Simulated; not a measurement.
For bcc Cr run without spin, PBEsol (PAW) gives:

- equilibrium lattice constant a = 2.815 Å

What does HSE06 (plane waves, PAW) give for the lattice constant of the antiferromagnetic state?


- lattice constant a: 3.056 Å (increases by 8.6 %)

For comparison: lattice constant a 2.877 Å (measured, corrected for temperature and zero-point phonon effects; as tabulated in Levämäki et al. (2014), arXiv:1402.3671).

Changes are worked out from the printed values.

Unless a cell is named, each level is at its own relaxed cell (PBEsol 11.15, HSE06 14.27 Å³/atom).

A gap of zero means that the bands touch or overlap. Density-functional gaps are differences of (generalised) Kohn–Sham levels.

Spin-polarised runs: HSE06 (opposed moments). The PBEsol cell was relaxed without spin, so the change in lattice constant holds both the change of functional and the onset of magnetism.

Caveats: the cell's volume is over a tenth larger than the published one, in a state with large moments of about 3 μB per atom (HSE06); the commensurate order stands in for chromium's spin-density wave, and the size of the moments varies much between levels (HSE06). The program's density-functional and Hartree–Fock values are scalar-relativistic unless marked +SOC, with PAW data made under PBE.
